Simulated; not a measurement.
Computed properties of TiFe

TiFe:
Space group Pm-3m (No. 221); a = b = c = 2.916 Å, α = β = γ = 90.00°

```tsv
atom	site	symmetry	x	y	z
Ti	1a	m-3m	0.0000	0.0000	0.0000
Fe	1b	m-3m	0.5000	0.5000	0.5000
```

Space group Pm-3m (No. 221), CsCl type; conventional cell a = b = c = 2.916 Å, α = β = γ = 90.00°.

Method: the unnamed program at the PBEsol level (PAW). Structure relaxed to zero pressure with the same functional. Other levels are named where they apply.

Cell and energy:

- Volume per atom: 12.40 Å³
- Density: 6.94 g/cm³
- Formation energy from the elements (no fitted shifts): -0.47 eV/atom

Electronic structure:

* **Electronic character**: metallic (no gap)
* **Density of states at the Fermi level**: 0.21 states/eV per atom (mean over ±0.08 eV)

Mechanics:

Bulk modulus (Birch–Murnaghan fit): 210 GPa
Pressure derivative B′: 4.0
Elastic constants (relaxed ions, GPa): C11 = 408, C12 = 111, C44 = 76.9
Mechanical stability: stable (all eigenvalues of C positive)
Hill bulk and shear moduli: 210 and 100 GPa
Young's modulus: 260 GPa
Poisson's ratio: 0.29
Debye temperature from the elastic constants: 546 K

Phonons:

- Highest zone-centre frequency: 249 cm^-1
- Zone-centre stability: no imaginary mode at Γ

Measured values beside these (the calculation is for a static lattice, so differences also hold thermal and zero-point effects unless the basis says static lattice):

```tsv
quantity	measured	PBEsol	basis and source
ΔH_f (eV/atom)	-0.23	-0.47	room temperature; 298 K; as given in Amanda Wang, Ryan Kingsbury, Matthew McDermott et al., Scientific Reports (2021), doi:10.1038/s41598-021-94550-5
```

The first step of the workflow began from a Materials Project structure, measured or hypothetical; the Crystallography Open Database files this formula in space group No. 221, but the cells were not matched. Whether it is the stable phase at ambient conditions was not checked. The cell was relaxed with PBEsol under the symmetry of its start. The run is not spin-polarised. As this level gives no gap, shear constants depend on the k-mesh and smearing (Fermi–Dirac, 0.1 eV here). As this level gives no gap, phonon frequencies hold no LO–TO term and depend on the k-mesh and smearing (Fermi–Dirac, 0.1 eV here). The references are the lowest solids computed at this level, not always the standard phases.

Potentials: the later of the program's two PAW sets.
